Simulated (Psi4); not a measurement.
# NF3 (SMILES FN(F)F): revPBE/cc-pVTZ, part 2 of 2

Psi4 1.11. Earlier steps stand in the parts before.

## Step 3: The doublet cation: energy and forces at U-revPBE/cc-pVTZ

f3n.xyz

```xyz
4
F3N
F      0.614010     0.000340     1.066930
N      0.353420    -0.074150    -0.266250
F     -0.636280    -1.006490    -0.312240
F     -0.331150     1.080310    -0.488440
```

run.py

```python
import numpy as np
from ase.calculators.psi4 import Psi4
from ase.io import read

mol = read('f3n.xyz')
calc = Psi4(atoms=mol, method='revpbe', basis='cc-pVTZ', memory='2200MB', num_threads=1, charge=1, multiplicity=2, label='f3n', reference='uks')
calc.psi4.set_options({'puream': True, 'e_convergence': 1e-09, 'd_convergence': 1e-08, 'scf_type': 'pk', 'dft_radial_points': 99, 'dft_spherical_points': 590, 'maxiter': 100})
mol.calc = calc

forces = mol.get_forces()
print(f'energy: {mol.get_potential_energy():.6f} eV')
print('forces / eV A^-1')
print(np.round(forces, 5))
```

Started as:

```console
$ python run.py
```

f3n.dat:

```text
gradient() will perform analytic gradient computation.

   => Loading Basis Set <=

    Name: CC-PVTZ
    Role: ORBITAL
    Keyword: BASIS

         ---------------------------------------------------------
                                   SCF
                              UKS Reference
                        1 Threads,   2098 MiB Core
         ---------------------------------------------------------

  ==> Geometry <==

    Molecular point group: c1
    Full point group: C1

    Geometry (in Angstrom), charge = 1, multiplicity = 2:

       Center              X                  Y                   Z               Mass
    ------------   -----------------  -----------------  -----------------  -----------------
         F            0.638876083295    -0.004879754942     1.048197062766    18.998403162730
         N            0.378286083295    -0.079369754942    -0.284982937234    14.003074004430
         F           -0.611413916705    -1.011709754942    -0.330972937234    18.998403162730
         F           -0.306283916705     1.075090245058    -0.507172937234    18.998403162730

  Running in c1 symmetry.

  Rotational constants: A =      0.36200  B =      0.36198  C =      0.19811 [cm^-1]
  Rotational constants: A =  10852.55565  B =  10852.01153  C =   5939.18195 [MHz]
  Nuclear repulsion =  134.276059580442933

  Charge       = 1
  Multiplicity = 2
  Electrons    = 33
  Nalpha       = 17
  Nbeta        = 16

  ==> Algorithm <==

  SCF Algorithm Type is PK.
  DIIS enabled.
  MOM disabled.
  Fractional occupation disabled.
  Guess Type is SAD.
  Energy threshold   = 1.00e-09
  Density threshold  = 1.00e-08
  Integral threshold = 1.00e-12

  ==> Primary Basis <==

  Basis Set: CC-PVTZ
    Blend: CC-PVTZ
    Number of shells: 40
    Number of basis functions: 120
    Number of Cartesian functions: 140
    Spherical Harmonics?: true
    Max angular momentum: 3

  ==> DFT Potential <==

   => LibXC <=

    Version 7.1.2

   => Composite Functional: REVPBE <=

    revPBE GGA Exchange-Correlation Functional

    Deriv               =              1
    GGA                 =           TRUE
    Meta                =          FALSE

    Exchange Hybrid     =          FALSE
    MP2 Hybrid          =          FALSE

   => Exchange Functionals <=

    1.0000   XC_GGA_X_PBE_R

   => Correlation Functionals <=

    1.0000     XC_GGA_C_PBE

   => LibXC Density Thresholds  <==

    XC_GGA_C_PBE:  1.00E-12
    XC_GGA_X_PBE_R:  1.00E-15

   => Molecular Quadrature <=

    Radial Scheme          =       TREUTLER
    Pruning Scheme         =           NONE
    Nuclear Scheme         =       TREUTLER

    Blocking Scheme        =         OCTREE
    BS radius alpha        =              1
    Pruning alpha          =              1
    Radial Points          =             99
    Spherical Points       =            590
    Total Points           =         223949
    Total Blocks           =           1708
    Max Points             =            256
    Max Functions          =            120
    Weights Tolerance      =       1.00E-15

  ==> Integral Setup <==

  Using in-core PK algorithm.
   Calculation information:
      Number of atoms:                   4
      Number of AO shells:              40
      Number of primitives:            104
      Number of atomic orbitals:       140
      Number of basis functions:       120

      Integral cutoff                 1.00e-12
      Number of threads:                 1

  Performing in-core PK
  Using 52714860 doubles for integral storage.
  We computed 332342 shell quartets total.
  Whereas there are 336610 unique shell quartets.

  ==> DiskJK: Disk-Based J/K Matrices <==

    J tasked:                  Yes
    K tasked:                   No
    wK tasked:                  No
    Memory [MiB]:             1416
    Schwarz Cutoff:          1E-12

  Cached 20.0% of DFT collocation blocks in 0.123 [GiB].

  Minimum eigenvalue in the overlap matrix is 3.7808574794E-03.
  Reciprocal condition number of the overlap matrix is 8.6275464282E-04.
    Using symmetric orthogonalization.

  ==> Pre-Iterations <==

  SCF Guess: Superposition of Atomic Densities via on-the-fly atomic UHF (no occupation information).

   -------------------------
    Irrep   Nso     Nmo
   -------------------------
     A        120     120
   -------------------------
    Total     120     120
   -------------------------

  ==> Iterations <==

                        Total Energy        Delta E     RMS |[F,P]|

   @UKS iter SAD:  -353.93855845468318   -3.53939e+02   0.00000e+00
   @UKS iter   1:  -353.58310626735511    3.55452e-01   3.94528e-03 DIIS/ADIIS
   @UKS iter   2:  -353.08048157232395    5.02625e-01   1.12512e-02 DIIS/ADIIS
   @UKS iter   3:  -353.65467877683932   -5.74197e-01   7.88758e-04 DIIS/ADIIS
   @UKS iter   4:  -353.65721330752069   -2.53453e-03   2.45439e-04 DIIS/ADIIS
   @UKS iter   5:  -353.65742866188714   -2.15354e-04   4.14060e-05 DIIS
   @UKS iter   6:  -353.65743431914802   -5.65726e-06   2.84035e-05 DIIS
   @UKS iter   7:  -353.65743492288271   -6.03735e-07   2.64711e-05 DIIS
   @UKS iter   8:  -353.65743851628025   -3.59340e-06   8.65629e-07 DIIS
   @UKS iter   9:  -353.65743851976833   -3.48808e-09   2.57823e-07 DIIS
   @UKS iter  10:  -353.65743851994864   -1.80307e-10   1.59179e-07 DIIS
   @UKS iter  11:  -353.65743851999935   -5.07043e-11   1.24431e-07 DIIS
   @UKS iter  12:  -353.65743852007881   -7.94671e-11   7.27939e-09 DIIS
  Energy and wave function converged.

  ==> Post-Iterations <==

   Electrons on quadrature grid:
      Nalpha   =   16.9999998465 ; deviation = -1.535e-07
      Nbeta    =   15.9999998692 ; deviation = -1.308e-07
      Ntotal   =   32.9999997157 ; deviation = -2.843e-07

   @Spin Contamination Metric:   2.779645977E-03
   @S^2 Expected:                7.500000000E-01
   @S^2 Observed:                7.527796460E-01
   @S   Expected:                5.000000000E-01
   @S   Observed:                5.000000000E-01

    Orbital Energies [Eh]
    ---------------------

    Alpha Occupied:

       1A    -24.708347     2A    -24.708345     3A    -24.708339
       4A    -14.694185     5A     -1.634672     6A     -1.499532
       7A     -1.499524     8A     -1.107079     9A     -0.928364
      10A     -0.928361    11A     -0.887322    12A     -0.766975
      13A     -0.766971    14A     -0.722031    15A     -0.722030
      16A     -0.701449    17A     -0.689221

    Alpha Virtual:

      18A     -0.386413    19A     -0.386403    20A     -0.362493
      21A      0.083949    22A      0.083950    23A      0.091135
      24A      0.136648    25A      0.353584    26A      0.353844
      27A      0.353844    28A      0.369166    29A      0.369173
      30A      0.502915    31A      0.560138    32A      0.560139
      33A      0.561377    34A      0.649588    35A      0.649590
      36A      0.664490    37A      1.006561    38A      1.006581
      39A      1.162257    40A      1.162260    41A      1.417174
      42A      1.488933    43A      1.538375    44A      1.538382
      45A      1.604637    46A      1.612399    47A      1.612408
      48A      1.681163    49A      1.681181    50A      1.756434
      51A      1.919433    52A      1.967763    53A      1.967787
      54A      2.156667    55A      2.156671    56A      2.188179
      57A      2.664756    58A      2.972493    59A      2.972516
      60A      3.361329    61A      3.406033    62A      3.406045
      63A      3.528722    64A      3.597790    65A      3.597803
      66A      3.613449    67A      3.966816    68A      3.966817
      69A      3.979653    70A      4.056899    71A      4.056907
      72A      4.257319    73A      4.295317    74A      4.365509
      75A      4.365521    76A      4.486931    77A      4.486955
      78A      4.531779    79A      5.418929    80A      5.418963
      81A      5.992571    82A      6.301319    83A      6.319835
      84A      6.319840    85A      6.334238    86A      6.334242
      87A      6.335071    88A      6.336609    89A      6.336846
      90A      6.336850    91A      6.400461    92A      6.400464
      93A      6.504425    94A      6.611263    95A      6.632985
      96A      6.632999    97A      6.816503    98A      6.816514
      99A      6.853379   100A      7.116409   101A      7.116436
     102A      7.518154   103A      7.708924   104A      7.708931
     105A      7.715100   106A      7.721367   107A      7.721372
     108A      7.756186   109A      8.081451   110A      8.087366
     111A      8.087384   112A      8.244120   113A      8.296779
     114A      8.296793   115A      8.667056   116A      8.667077
     117A      9.519261   118A     10.236814   119A     10.236913
     120A     11.197801

    Beta Occupied:

       1A    -24.702709     2A    -24.702706     3A    -24.702700
       4A    -14.684094     5A     -1.623551     6A     -1.486634
       7A     -1.486625     8A     -1.087538     9A     -0.915622
      10A     -0.915620    11A     -0.853170    12A     -0.754282
      13A     -0.754278    14A     -0.710841    15A     -0.710838
      16A     -0.695683

    Beta Virtual:

      17A     -0.634785    18A     -0.364745    19A     -0.364736
      20A     -0.348725    21A      0.088098    22A      0.088099
      23A      0.114273    24A      0.148669    25A      0.359758
      26A      0.359759    27A      0.362050    28A      0.373539
      29A      0.373545    30A      0.510768    31A      0.563310
      32A      0.569401    33A      0.569402    34A      0.657191
      35A      0.657193    36A      0.687450    37A      1.017190
      38A      1.017211    39A      1.172467    40A      1.172469
      41A      1.428677    42A      1.498516    43A      1.544843
      44A      1.544850    45A      1.616149    46A      1.626960
      47A      1.626971    48A      1.692611    49A      1.692627
      50A      1.757542    51A      1.947458    52A      1.982322
      53A      1.982347    54A      2.171043    55A      2.171047
      56A      2.201901    57A      2.700474    58A      2.981900
      59A      2.981923    60A      3.388105    61A      3.423502
      62A      3.423514    63A      3.549377    64A      3.615686
      65A      3.615698    66A      3.617618    67A      3.987080
      68A      3.987080    69A      4.026620    70A      4.079952
      71A      4.079958    72A      4.262085    73A      4.323304
      74A      4.403289    75A      4.403300    76A      4.504714
      77A      4.504739    78A      4.546522    79A      5.432626
      80A      5.432659    81A      6.004835    82A      6.310045
      83A      6.330392    84A      6.330398    85A      6.346066
      86A      6.346549    87A      6.346555    88A      6.348563
      89A      6.348568    90A      6.349372    91A      6.416143
      92A      6.416145    93A      6.512614    94A      6.629818
      95A      6.644066    96A      6.644081    97A      6.834383
      98A      6.834394    99A      6.865634   100A      7.128504
     101A      7.128530   102A      7.539569   103A      7.727011
     104A      7.727018   105A      7.735889   106A      7.735894
     107A      7.737226   108A      7.775623   109A      8.087611
     110A      8.110766   111A      8.110782   112A      8.260374
     113A      8.309249   114A      8.309263   115A      8.682300
     116A      8.682319   117A      9.533987   118A     10.250204
     119A     10.250303   120A     11.211733

    Final Occupation by Irrep:
              A
    DOCC [    16 ]
    SOCC [     1 ]
    NA   [    17 ]
    NB   [    16 ]

  @UKS Final Energy:  -353.65743852007881

   => Energetics <=

    Nuclear Repulsion Energy =            134.2760595804429329
    One-Electron Energy =                -746.3967972304485556
    Two-Electron Energy =                 296.0130330257250080
    DFT Exchange-Correlation Energy =     -37.5497338957982194
    Empirical Dispersion Energy =           0.0000000000000000
    VV10 Nonlocal Energy =                  0.0000000000000000
    Total Energy =                       -353.6574385200788129

  UHF NO Occupations:
  HONO-2 :   15  A 1.9996889
  HONO-1 :   16  A 1.9993441
  HONO-0 :   17  A 1.0000000
  LUNO+0 :   18  A 0.0006559
  LUNO+1 :   19  A 0.0003111
  LUNO+2 :   20  A 0.0003110
  LUNO+3 :   21  A 0.0000245

Computation Completed

Properties will be evaluated at   0.000000,   0.000000,   0.000000 [a0]

Properties computed using the SCF density matrix

 Multipole Moments:

 ------------------------------------------------------------------------------------
     Multipole            Electronic (a.u.)      Nuclear  (a.u.)        Total (a.u.)
 ------------------------------------------------------------------------------------

 L = 1.  Multiply by 2.5417464519 to convert [e a0] to [Debye]
 Dipole X            :         -0.0124991            0.2619290            0.2494298
 Dipole Y            :          0.0026528           -0.0549564           -0.0523036
 Dipole Z            :          0.0094253           -0.1973249           -0.1878997
 Magnitude           :                                                    0.3166342

 ------------------------------------------------------------------------------------

	total time  =         16 seconds =       0.27 minutes

         ------------------------------------------------------------
                                   SCF GRAD
         ------------------------------------------------------------

  ==> Geometry <==

    Molecular point group: c1
    Full point group: C1

    Geometry (in Angstrom), charge = 1, multiplicity = 2:

       Center              X                  Y                   Z               Mass
    ------------   -----------------  -----------------  -----------------  -----------------
         F            0.638876083295    -0.004879754942     1.048197062766    18.998403162730
         N            0.378286083295    -0.079369754942    -0.284982937234    14.003074004430
         F           -0.611413916705    -1.011709754942    -0.330972937234    18.998403162730
         F           -0.306283916705     1.075090245058    -0.507172937234    18.998403162730

  Nuclear repulsion =  134.276059580442933

  ==> Basis Set <==

  Basis Set: CC-PVTZ
    Blend: CC-PVTZ
    Number of shells: 40
    Number of basis functions: 120
    Number of Cartesian functions: 140
    Spherical Harmonics?: true
    Max angular momentum: 3

  ==> DirectJKGrad: Integral-Direct SCF Gradients <==

    Gradient:                    1
    J tasked:                  Yes
    K tasked:                   No
    wK tasked:                  No
    Integrals threads:           1
    Schwarz Cutoff:          1E-12

  ==> DFT Potential <==

   => LibXC <=

    Version 7.1.2

   => Composite Functional: REVPBE <=

    revPBE GGA Exchange-Correlation Functional

    Deriv               =              1
    GGA                 =           TRUE
    Meta                =          FALSE

    Exchange Hybrid     =          FALSE
    MP2 Hybrid          =          FALSE

   => Exchange Functionals <=

    1.0000   XC_GGA_X_PBE_R

   => Correlation Functionals <=

    1.0000     XC_GGA_C_PBE

   => LibXC Density Thresholds  <==

    XC_GGA_C_PBE:  1.00E-12
    XC_GGA_X_PBE_R:  1.00E-15

   => Molecular Quadrature <=

    Radial Scheme          =       TREUTLER
    Pruning Scheme         =           NONE
    Nuclear Scheme         =       TREUTLER

    Blocking Scheme        =         OCTREE
    BS radius alpha        =              1
    Pruning alpha          =              1
    Radial Points          =             99
    Spherical Points       =            590
    Total Points           =         223949
    Total Blocks           =           1708
    Max Points             =            256
    Max Functions          =            120
    Weights Tolerance      =       1.00E-15

  -Total Gradient:
     Atom            X                  Y                   Z
    ------   -----------------  -----------------  -----------------
       1       -0.038270454367     0.007031452714     0.016965535556
       2        0.097819131623    -0.020519625971    -0.073690397964
       3       -0.028596610071     0.014855752531     0.027663524169
       4       -0.030934863818    -0.001349300499     0.029033182660

	total time  =         13 seconds =       0.22 minutes
```

Standard output:

```text
energy: -9623.509080 eV
forces / eV A^-1
[[ 1.96795 -0.36157 -0.8724 ]
 [-5.03006  1.05516  3.78931]
 [ 1.4705  -0.76391 -1.42252]
 [ 1.59073  0.06938 -1.49295]]
```

Wall time 30 s (1 thread of Intel Xeon 6975P-C (Granite Rapids), shared host); peak memory 0.78 GiB.

## Step 4: Outcome

This closing draws on all 2 parts.

At revPBE/cc-pVTZ:

```
                                          quantity          value
                         singlet NF3: total energy  -354.12328 Eh
                        singlet NF3: dipole moment         0.03 D
                          singlet NF3: HOMO energy       -8.04 eV
                          singlet NF3: LUMO energy       -0.30 eV
                        singlet NF3: HOMO–LUMO gap        7.73 eV
                      doublet cation: total energy  -353.65744 Eh
doublet cation: HOMO energy (highest over α and β)      -18.75 eV
 doublet cation: LUMO energy (lowest over α and β)      -17.27 eV
                              doublet cation: ⟨S²⟩          0.753
          doublet cation: largest force on an atom     6.385 eV/Å
vertical ionisation energy (to the doublet cation)      12.676 eV
```

Removing an electron at fixed nuclei costs 12.68 eV (292 kcal/mol). The negative HOMO energy of the first species, 8.04 eV, lies 4.64 eV below that difference. Mulliken charges (singlet NF3) run from -0.09 on F3 to +0.28 on N2; they depend strongly on the basis. At revPBE/cc-pVTZ: Experiment gives 0.23 D for the dipole moment (NIST CCCBDB), so the computed value is 0.20 D (87 %) too low.
